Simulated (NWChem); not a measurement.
# HF/3-21G run of ClF (chlorine monofluoride)

What is the energy change on altering one bond length of ClF (chlorine monofluoride) at HF/3-21G? 

The calculation is run with NWChem 7.3.0.

4 further runs of the same task are left out: 2 that didn't finish, 2 set aside as unsound or not needed.

**What was measured.**

From NIST CCCBDB, for the gas: dipole moment 0.88 D.

The results are compared with them further down.

**1. The system as given**

The species is ClF (2 atoms), meant as a singlet with charge 0. SMILES: `FCl`. The shape is that of a PBE0-D4/def2-TZVP optimisation.

Bond lengths: F1–Cl2 1.620 Å.

**2. Energy and gradient at HF/3-21G**

Input file run.py:

```python
from ase import Atoms
from ase.calculators.nwchem import NWChem

molecule = Atoms('FCl', positions=[
    [-0.000000, -0.000000, 0.031290],
    [0.000000, 0.000000, 1.650960],
])

calc = NWChem(
    label='run',
    theory='scf',
    memory='2200 mb',
    basis='3-21G',
    basispar='spherical bse',
    scf={'nopen': '0', 'rhf': None, 'thresh': '1e-08', 'maxiter': '80'},
)
molecule.calc = calc

forces = molecule.get_forces()
print(f"energy = {molecule.get_potential_energy():.6f} eV")
print("forces (eV/A):")
for s, f in zip(molecule.symbols, forces):
    print(f"{s:2s} {f[0]:10.5f} {f[1]:10.5f} {f[2]:10.5f}")
print("dipole (e A):", molecule.get_dipole_moment().round(4))
```

Command:

```bash
$ export ASE_NWCHEM_COMMAND="nwchem PREFIX.nwi > PREFIX.nwo"
$ python run.py
```

The program printed:

```text
energy = -15132.316470 eV
forces (eV/A):
F    -0.00000    0.00000   -2.82888
Cl    0.00000   -0.00000    2.82888
dipole (e A): [ 0.     -0.      0.2434]
```

The calculator wrote run.nwi:

```
title "run"

permanent_dir run

scratch_dir run

start run

geometry units angstrom nocenter noautosym noautoz
  F  -0.0000000000000000e+00 -0.0000000000000000e+00 3.1289999999999998e-02
  Cl 0.0000000000000000e+00 0.0000000000000000e+00 1.6509600000000000e+00
end

memory 2200 mb

basis spherical bse noprint
   * library 3-21G
end

scf
  nopen 0
  rhf
  thresh 1e-08
  maxiter 80
end

task scf gradient
```

run.nwo:

```text
Northwest Computational Chemistry Package (NWChem) 7.3.0
             --------------------------------------------------------

           Job information
           ---------------

    nwchem branch   = 7.3.0
    use scalapack   = T
    input           = run.nwi
    prefix          = run.
    data base       = run/run.db
    status          = startup
    nproc           =        1

           Memory information
           ------------------

    heap     =     72089598 doubles =      550.0 Mbytes
    stack    =     72089595 doubles =      550.0 Mbytes
    global   =    144179200 doubles =     1100.0 Mbytes (distinct from heap & stack)
    total    =    288358393 doubles =     2200.0 Mbytes
    verify   = yes
    hardfail = no

           Directory information
           ---------------------

  0 permanent = run
  0 scratch   = run

                                NWChem Input Module
                                -------------------

                                        run
                                        ---

 Scaling coordinates for geometry "geometry" by  1.889725989
 (inverse scale =  0.529177249)

                             Geometry "geometry" -> ""
                             -------------------------

 Output coordinates in angstroms (scale by  1.889725989 to convert to a.u.)

[... 13 lines left out ...]
            Nuclear Dipole moment (a.u.)
[... 65 lines left out ...]
         Quadratically convergent ROHF
[... 1 line left out ...]
 Convergence threshold     :          1.000E-08
[... 1 line left out ...]
 Final Fock-matrix accuracy:          1.000E-10
[... 10 lines left out ...]
       Final RHF  results
[... 2 lines left out ...]
         Total SCF energy =   -556.102377735065
      One-electron energy =   -870.414352383179
      Two-electron energy =    264.323940606023
 Nuclear repulsion energy =     49.988034042091
[... 3 lines left out ...]
             Final eigenvalues
[... 26 lines left out ...]
                       ROHF Final Molecular Orbital Analysis
[... 151 lines left out ...]
  Mulliken analysis of the total density
  --------------------------------------

    Atom       Charge   Shell Charges
 -----------   ------   -------------------------------------------------------
    1 F    9     9.34   1.99  0.46  2.42  1.56  2.92
    2 Cl  17    16.66   2.00  1.96  5.90  1.19  2.92  0.79  1.89

       Multipole analysis of the density wrt the origin
       ------------------------------------------------

     L   x y z        total         open         nuclear
     -   - - -        -----         ----         -------
     0   0 0 0     -0.000000      0.000000     26.000000

     1   1 0 0      0.000000      0.000000      0.000000
[... 8 lines of this table left out ...]
     2   0 0 2    -10.470607      0.000000    165.501630

                              NWChem Gradients Module
                              -----------------------

                                        run

  wavefunction    =   RHF

                         RHF ENERGY GRADIENTS

    atom               coordinates                        gradient
                 x          y          z           x          y          z
   1 F       0.000000   0.000000   0.059130    0.000000  -0.000000   0.055013
   2 Cl      0.000000   0.000000   3.119862   -0.000000   0.000000  -0.055013

                 ----------------------------------------
                 |  Time  |  1-e(secs)   |  2-e(secs)   |
                 ----------------------------------------
                 |  CPU   |       0.00   |       0.05   |
                 ----------------------------------------
                 |  WALL  |       0.00   |       0.05   |
                 ----------------------------------------

 Task  times  cpu:        0.3s     wall:        0.3s
 Total times  cpu:        0.4s     wall:        0.4s
```

It took 1.6 s on 1 thread of Intel Xeon Platinum 8375C at 2.90GHz (Ice Lake), shared host; peak memory 0.099 GiB.

**3. The distorted shape: the energy at HF/3-21G**

Input file mol.nw:

```
start mol
title "chlorine monofluoride"
memory stack 880 mb heap 220 mb global 1100 mb
geometry units bohr noautosym nocenter noautoz
   F    0.00000000   0.00000000  -0.85914509
   Cl   0.00000000   0.00000000   3.11986224
end
basis "ao basis" spherical bse
   F library 3-21G
   Cl library 3-21G
end
scf
   nopen 0
   rhf
   thresh 1e-08
   maxiter 80
end
task scf
```

Command:

```bash
$ nwchem mol.nw > mol.out
```

The program printed:

```text
[...]
  functions       =    22
[...]
  wavefunction    = RHF
[...]
         Total SCF energy =   -556.049451820289
      One-electron energy =   -847.482185445862
      Two-electron energy =    252.980932130650
 Nuclear repulsion energy =     38.451801494922
        Time for solution =      0.3s
[...]
```

Wall time 1.1 s (1 thread of Intel Xeon Platinum 8375C at 2.90GHz (Ice Lake), shared host); peak memory 0.1 GiB.

**4. Outcome**

At HF/3-21G:

```
                                                          quantity          value
                                         first shape: total energy  -556.10238 Eh
                                        first shape: dipole moment         1.17 D
                                          first shape: HOMO energy      -13.29 eV
                                          first shape: LUMO energy        2.62 eV
                                        first shape: HOMO–LUMO gap       15.91 eV
                             first shape: largest force on an atom     2.829 eV/Å
                                     distorted shape: total energy  -556.04945 Eh
                                    distorted shape: dipole moment         1.28 D
                                      distorted shape: HOMO energy      -14.13 eV
                                      distorted shape: LUMO energy       -1.97 eV
                                    distorted shape: HOMO–LUMO gap       12.16 eV
energy change with the F1–Cl2 bond stretched from 1.620 to 2.106 Å       1.440 eV
```

**Reading.** With the F1–Cl2 bond stretched from 1.620 to 2.106 Å the energy rises by 1.44 eV (33 kcal/mol). The first shape isn't relaxed at this level, so the change isn't measured from a minimum. The largest force (first shape) is 2.83 eV/Å: the shape isn't a stationary point for this species at this level. The measured dipole moment is 0.88 D (NIST CCCBDB); the computed value is 0.29 D (33 %) too high.
